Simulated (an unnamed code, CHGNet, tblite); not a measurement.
CsCl-type CsI, enthalpy of formation

Reference value: -1.795 ± 0.04 eV/atom (measured, 298 K, copied from a table, unchecked, not corrected to a static lattice; as tabulated in Wang et al. (2021), doi:10.1038/s41598-021-94550-5).

**Question.** What do GFN2-xTB, IPEA1-xTB, CHGNet-r²SCAN, LDA, PBE, PBEsol, r²SCAN, HSE06, PBE0 give, and how far is each from the reference?

**Answer.** 
```json
[
 {"level (code)": "GFN2-xTB (tblite)", "value (eV/atom)": "-1.013 ± 0.08", "difference (eV/atom)": "+0.782"},
 {"level (code)": "IPEA1-xTB (tblite)", "value (eV/atom)": "-0.422 ± 0.10", "difference (eV/atom)": "+1.373"},
 {"level (code)": "CHGNet-r²SCAN", "value (eV/atom)": "-1.781", "difference (eV/atom)": "+0.014"},
 {"level (code)": "LDA (unnamed code)", "value (eV/atom)": "-1.589", "difference (eV/atom)": "+0.206"},
 {"level (code)": "PBE (unnamed code)", "value (eV/atom)": "-1.540", "difference (eV/atom)": "+0.255"},
 {"level (code)": "PBEsol (unnamed code)", "value (eV/atom)": "-1.545", "difference (eV/atom)": "+0.250"},
 {"level (code)": "r²SCAN (unnamed code)", "value (eV/atom)": "-1.780", "difference (eV/atom)": "+0.015"},
 {"level (code)": "HSE06 (unnamed code)", "value (eV/atom)": "-1.679", "difference (eV/atom)": "+0.116"},
 {"level (code)": "PBE0 (unnamed code)", "value (eV/atom)": "-1.701", "difference (eV/atom)": "+0.094"}
]
```

Leaving aside IPEA1-xTB (doubt noted below): Once the reference is moved by up to 0.044 eV/atom (a margin picked here for doubts on the reference and the settings, and for temperature and zero-point motion) and values within 0.010 eV/atom count as equal, the nearest can be CHGNet-r²SCAN (+0.014 eV/atom) or r²SCAN (+0.015 eV/atom). Farthest off among them: GFN2-xTB (+0.782 eV/atom). Within 0.3 eV/atom: CHGNet-r²SCAN, LDA, PBE, PBEsol, r²SCAN, HSE06, PBE0.

The reference isn't brought to a static lattice, while the calculations are for one, so the differences are not the levels' errors alone.  A ± on a computed value is a rough bar: the spread of its extrapolation, a floor set from checks against published values, or a statistical error. Density-functional levels without +SOC have no spin–orbit coupling, which shifts binding energies of heavy elements. GFN2-xTB: the method was fitted mainly to molecules. GFN2-xTB, IPEA1-xTB: the run uses a supercell at the zone centre in place of a k mesh. IPEA1-xTB: this parameter set was refitted to ionisation energies, not structures. HSE06: exact exchange on metals is sensitive to the k mesh and can open a false gap. Each level is taken at its own relaxed cell. The unnamed code's density-functional and Hartree–Fock values are scalar-relativistic unless marked +SOC, with PAW data made under PBE.

Machine-learned potentials (CHGNet-r²SCAN) are trained on DFT data: a solid inside that data is no test of them.

Differences are worked out from the printed values.

The unnamed code is a program for electronic structure.
